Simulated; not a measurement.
CdGeAs2:
```
CELL_PARAMETERS angstrom
     -2.93694     2.93694     5.61282
      2.93694    -2.93694     5.61282
      2.93694     2.93694    -5.61282
ATOMIC_POSITIONS crystal
  Cd 0.25000 0.75000 0.50000
  Cd 0.50000 0.50000 0.00000
  Ge 0.00000 0.00000 0.00000
  Ge 0.75000 0.25000 0.50000
  As 0.87500 0.35103 0.97603
  As 0.64897 0.62500 0.52397
  As 0.37500 0.89897 0.02397
  As 0.10103 0.12500 0.47603
```

Relaxed with LDA. Special points in fractions of this cell's reciprocal vectors: Γ (0.000, 0.000, 0.000); X (0.000, 0.000, 0.500); P (0.250, 0.250, 0.250); N (0.000, 0.500, 0.000); M (0.500, 0.500, -0.500); S (0.318, 0.682, -0.318); S0 (-0.318, 0.318, 0.318); R (-0.137, 0.137, 0.500); G (0.500, 0.500, -0.137).

Question: List the band energies nearest the Fermi level at these points for DFT-LDA with PAW potentials.

Answer: In eV from the Fermi level; about four levels below and three above (degenerate sets whole), none deeper than 8.9 eV; points with the same levels are listed once.

| k | below | above |
|---|---|---|
| Γ | -2.36 -2.36 -0.26 -0.17 -0.17 | 0.03 1.12 1.59 |
| X | -1.21 -1.21 -0.68 -0.68 | 0.54 0.54 2.41 2.41 |
| P | -1.14 -1.14 -1.10 -1.10 | 1.30 1.30 1.99 1.99 |
| N | -2.31 -1.71 -1.45 -0.82 | 1.75 1.95 2.52 |
| M | -1.98 -1.98 -1.16 -1.16 | 1.21 1.21 1.40 1.40 |
| S | -2.23 -1.97 -1.13 -0.63 | 1.26 1.90 1.99 |
| R | -1.30 -1.30 -1.04 -1.04 | 0.96 0.96 2.88 2.88 |

Space group I-42d (chalcopyrite). The cell was relaxed with LDA under the symmetry of its start; of distortions, only those at the zone centre were tested. The measured gap is 0.57 eV (direct; temperature not stated; as given in Sergey N. Rashkeev, Sukit Limpijumnong, Walter R. L. Lambrecht, Physical review. B, Condensed matter (1999), arXiv:cond-mat/9809378), which this level misses. The Fermi level of a semimetal is unsure by some 0.05 eV on such meshes. Spin–orbit coupling is left out wherever it is not named.

Potentials: the later of the program's two PAW sets.
